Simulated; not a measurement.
# NS (doublet): wave-function methods side by side at distance N1–S2 = 5.166 Å, cc-pVDZ, part 2 of 2

Gaussian basis; cc-pVDZ, core rule «outside noble gas», up to 6 orbitals frozen. The steps go on from the part before.

## 11. CASSCF and MRCISD+Q, 11 electrons in 8 orbitals

Contents of in.yaml:

```yaml
crystal:
  periodic: [false, false, false]
  atoms:
    - {symbol: N, position_ang: [0.000000, 0.000000, 0.000000]}
    - {symbol: S, position_ang: [0.000000, 0.000000, 5.166000]}
basis:
  gaussian: {orbitals: cc-pVDZ}
magnetization: {spin_polarized: false, initial_magnetization: 1}
correlation: {method: fic_mrcisd_q, electrons: outside_noble_gas, active_space: {window: {electrons: 11, orbitals: 8}, shells: [{species: "N", l: s, shell: 2}, {species: "N", l: p, shell: 2}, {species: S, l: s, shell: 3}, {species: S, l: p, shell: 3}]}}
```

Run with:

```console
$ dft run in.yaml --threads 1 --pin off --events-out ev --progress --plain --max-ram 2393MiB
```

Log (excerpt; [...] marks lines left out):

```text
Functional definition: HF
  name "HF"
  cite "Fock, Z. Phys. 61, 126 (1930) doi:10.1007/BF01340294"
  parent pbe
[...]
524 factors; integrals over basis functions are off by at most 3.1e-8 eV
[...]
mean field -12290.34379758 eV, -451.6618038667 hartree, gradient 3.9e-6 eV, S^2 0.750000; 23 other end points of the search recorded, 0 dependent functions left out
reference -12290.34379758 eV, -451.6618038667 hartree; 12, 11 occupied and 20, 21 virtual orbitals, 524 factors
state -12296.31564468 eV, -451.8812651999 hartree
contracted CI cycle   1: correlation 0.00000000 eV, 0.0000000000 hartree, residual 1.89e1 eV
contracted CI cycle   2: correlation -4.94372007 eV, -0.1816783616 hartree, residual 2.48e0 eV
contracted CI cycle   3: correlation -5.04405563 eV, -0.1853656254 hartree, residual 3.25e-1 eV
contracted CI cycle   4: correlation -5.04585648 eV, -0.1854318056 hartree, residual 5.54e-2 eV
contracted CI cycle   5: correlation -5.04591211 eV, -0.1854338498 hartree, residual 7.49e-3 eV
contracted CI cycle   6: correlation -5.04591293 eV, -0.1854338799 hartree, residual 1.54e-3 eV
contracted CI cycle   7: correlation -5.04591296 eV, -0.1854338812 hartree, residual 3.30e-4 eV
state -12296.31564468 eV, -451.8812651999 hartree; corrected -12301.75208430 eV, -452.0810506711 hartree
Total energy: -12301.75208430 eV, -452.0810506711 hartree
Checks for a lower state left out: starts, orbital_swaps
```

Run time: 2.9 s. Hardware: 1 thread of Intel Xeon Platinum 8488C, shared host.

From the report: 392 determinants; active occupations 2.00, 2.00, 2.00, 1.01, 1.00, 1.00, 1.00, 0.99.

## 12. CASSCF and NEVPT2, 11 electrons in 8 orbitals

Contents of in.yaml:

```yaml
crystal:
  periodic: [false, false, false]
  atoms:
    - {symbol: N, position_ang: [0.000000, 0.000000, 0.000000]}
    - {symbol: S, position_ang: [0.000000, 0.000000, 5.166000]}
basis:
  gaussian: {orbitals: cc-pVDZ}
magnetization: {spin_polarized: false, initial_magnetization: 1}
correlation: {method: sc_nevpt2, electrons: outside_noble_gas, active_space: {window: {electrons: 11, orbitals: 8}, shells: [{species: "N", l: s, shell: 2}, {species: "N", l: p, shell: 2}, {species: S, l: s, shell: 3}, {species: S, l: p, shell: 3}]}}
```

Launched as before.

Log (excerpt; [...] marks lines left out):

```text
Functional definition: HF
  name "HF"
  cite "Fock, Z. Phys. 61, 126 (1930) doi:10.1007/BF01340294"
  parent pbe
[...]
524 factors; integrals over basis functions are off by at most 3.1e-8 eV
[...]
mean field -12290.34379758 eV, -451.6618038667 hartree, gradient 3.9e-6 eV, S^2 0.750000; 23 other end points of the search recorded, 0 dependent functions left out
reference -12290.34379758 eV, -451.6618038667 hartree; 12, 11 occupied and 20, 21 virtual orbitals, 524 factors
state -12296.31564468 eV, -451.8812651999 hartree
state -12296.31564468 eV, -451.8812651999 hartree; corrected -12300.51694424 eV, -452.0356601108 hartree
Total energy: -12300.51694424 eV, -452.0356601108 hartree
Checks for a lower state left out: starts, orbital_swaps
```

It took 2.2 s on 1 thread of Intel Xeon Platinum 8488C, shared host.

From the report: 392 determinants; active occupations 2.00, 2.00, 2.00, 1.01, 1.00, 1.00, 1.00, 0.99.

## 13. How many determinants matter

Natural occupations of the CASSCF valence state about the gap (report; correlated orbitals 2 to 8): 2.000, 2.000, 1.005, 1.000, 1.000, 1.000, 0.995. The count of effectively unpaired electrons, Σ n²(2 − n)², is 5.00; a single determinant of this spin has 1.

## 14. Misses and costs

The yardstick is UCCSDT(Q), where the cluster series has nearly closed. Rows without a time come out of other runs: HF, MP2 and CCSD of CCSD(T), CCSDT of CCSDT(Q), CASSCF and MRCISD of the multireference runs. The times of RCCSD(T), UCCSD(T) include forces.

Differences are taken before rounding.

| method | energy from the lowest RHF (kJ/mol) | from UCCSDT(Q) (kJ/mol) | time |
| --- | --- | --- | --- |
| UHF | -593.7 | +503.3 |  |
| RMP2 | -2923.7 | -1826.7 |  |
| UMP2 | -999.5 | +97.5 |  |
| CISD | -596.5 | +500.5 | 2.4 s |
| RCCSD | -1090.3 | +6.7 |  |
| UCCSD | -1090.9 | +6.0 |  |
| RCCSD(T) | -1120.4 | -23.4 | 8 s |
| UCCSD(T) | -1095.6 | +1.4 | 6 s |
| BCCD(T) | -1095.3 | +1.7 | 7.5 s |
| RCCSDT | -1096.3 | +0.7 |  |
| UCCSDT | -1096.6 | +0.4 |  |
| RCCSDT(Q) | -1098.1 | -1.1 | 25 s |
| UCCSDT(Q) | -1096.9 | 0 | 11 s |
| CASSCF pair | -208.7 | +888.2 |  |
| NEVPT2 pair | -669.0 | +427.9 | 3.9 s |
| MRCISD pair | -741.7 | +355.2 |  |
| MRCISD+Q pair | -798.5 | +298.5 | 4.1 s |
| CASSCF valence | -576.2 | +520.7 |  |
| NEVPT2 valence | -981.6 | +115.4 | 2.2 s |
| MRCISD valence | -1063.1 | +33.9 |  |
| MRCISD+Q valence | -1100.7 | -3.8 | 2.9 s |

Among the levels timed on like hardware and quicker than the yardstick, those that no quicker one beats, quickest first: NEVPT2 valence (2.2 s, +115.4 kJ/mol); MRCISD+Q valence (2.9 s, -3.8 kJ/mol); UCCSD(T) (6 s, +1.4 kJ/mol).

Left out of the table: RHF (another determinant or state than the rows shown).

The program flags RCCSD(T), BCCD(T), RCCSDT(Q) as in doubt (see the logs), so those rows may rest on another solution; read them beside their warnings.

## 15. Outcome

The summary covers parts 1 to 2.

```
                         quantity                                                           value
   UCCSDT(Q) below the RHF energy                                                     -11.3690 eV
              RMP2 from UCCSDT(Q)                                                  -1826.7 kJ/mol
              UMP2 from UCCSDT(Q)                                                    +97.5 kJ/mol
             RCCSD from UCCSDT(Q)                                                     +6.7 kJ/mol
          RCCSD(T) from UCCSDT(Q)                                                    -23.4 kJ/mol
          UCCSD(T) from UCCSDT(Q)                                                     +1.4 kJ/mol
         RCCSDT(Q) from UCCSDT(Q)                                                     -1.1 kJ/mol
       NEVPT2 pair from UCCSDT(Q)                                                   +427.9 kJ/mol
     MRCISD+Q pair from UCCSDT(Q)                                                   +298.5 kJ/mol
    NEVPT2 valence from UCCSDT(Q)                                                   +115.4 kJ/mol
levels within 1 kcal/mol (43 meV)  UCCSD(T), BCCD(T), RCCSDT, UCCSDT, RCCSDT(Q), MRCISD+Q valence
                    T1 diagnostic                                                           0.429
   effectively unpaired electrons                                                            5.00
```

RCCSD(T) lands -23.4 kJ/mol from the yardstick (2.1 % of the correlation energy). CCSD(T) misses by -23.4 kJ/mol on the restricted determinant and by +1.4 kJ/mol on the unrestricted one; the two need not hold the same state or core. With 5.0 effectively unpaired electrons against 1 the state is strongly multireference. Of the multireference levels listed MRCISD+Q valence comes nearest in total energy (-3.8 kJ/mol), which doesn't show that its space is the better one. These misses are within one basis, not against nature; the frozen cores of restricted and unrestricted runs differ, which can shift their rows.

For cost: UCCSD(T) gets within 1.4 kJ/mol in 6 s, where UCCSDT(Q) took 11 s; the quickest level in the cost chart, NEVPT2 valence, takes 2.2 s and misses by 115.4 kJ/mol.
